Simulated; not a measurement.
# Energy ranking of Ca2Sb structures

Computed with an electronic-structure code, DFT PBE, scalar-relativistic, plane waves, PAW. All cells share a 420 eV cutoff and Γ-centred k meshes spaced at most 0.3 Å⁻¹ (0.19 for metals, 2π included).

These are static lattice energies at zero pressure. Larger cells and other orderings weren't all tried, so the list isn't exhaustive. The k mesh leaves about 4 meV/atom of noise in metals. Spin–orbit coupling is left out. No run is spin-polarised.

```tsv
#	started from	space group	atoms	V (Å³/atom)	ΔE (meV/atom)	gap on mesh (eV)
1	database cell	I4/mmm (No. 139)	6	31.8	0	0.00
2	Cu2Sb type	P4/nmm (No. 129)	6	31.7	99	0.00
3	sites of a reported Cr2B cell	I4/mcm (No. 140)	6	33.5	227	0.00
4	marcasite type	Pnnm (No. 58)	6	40.3	227	0.00
5	MoSi2 (C11b) type	I4/mmm (No. 139)	3	32.9	283	0.00
6	sites of a reported YCd2 cell, changed	P-3m1 (No. 164)	3	34.9	301	0.00
```

The lowest structure: Space group I4/mmm (No. 139), tetragonal, a = 4.777 Å, c = 16.743 Å. Around Ca on Wyckoff site e (2 atoms of the primitive cell) lie 1 Sb at 3.17 Å, 4 Sb at 3.44 Å and 4 Ca at 3.78 Å (next Ca at 4.21 Å); Ca on Wyckoff site c (2 atoms of the primitive cell) is coordinated by 4 Sb at 3.30 Å, 4 Ca at 3.38 Å and 4 Ca at 3.78 Å; around Sb lie 9 Ca at 3.17–3.44 Å. Its energy against the elements is -0.89 eV/atom. The zero of energy is the lowest elemental structures computed at the same level; no fitted shifts are applied.

```xyz
6
Lattice="-2.3887 2.3887 8.3715 2.3887 -2.3887 8.3715 2.3887 2.3887 -8.3715" Properties=species:S:1:pos:R:3 pbc="T T T"
Ca    0.0000    0.0000    2.9326
Ca    0.0000    0.0000   13.8103
Ca    2.3887    0.0000    0.0000
Ca    0.0000    2.3887    0.0000
Sb    0.0000    0.0000   10.6417
Sb    0.0000    0.0000    6.1012
```

The second: Space group P4/nmm (No. 129), tetragonal, a = 4.756 Å, c = 8.416 Å. Around Ca on Wyckoff site a (2 atoms of the primitive cell) lie 4 Sb at 3.25 Å, 4 Ca at 3.36 Å and 4 Ca at 3.83 Å; around Ca on Wyckoff site c (2 atoms of the primitive cell) lie 1 Sb at 3.20 Å, 4 Sb at 3.45 Å, 4 Ca at 3.83 Å and 4 Ca at 4.14 Å (next Ca at 4.76 Å); around Sb lie 5 Ca at 3.20–3.25 Å and 4 Ca at 3.45 Å.

Cost: 12 of the runs behind this took 4 s to 6.4 min of wall time each (median 99 s), on 1 to 2 threads of various AMD EPYC, Arm Neoverse and Intel Xeon processors (where recorded). Launch command of the longest: `dft run input.yaml --threads 1 --pin off --max-ram 2560MiB --backend cpu --events-out ev --progress --plain --runs-dir out`. Some hosts were shared with other jobs. The program was a development build.
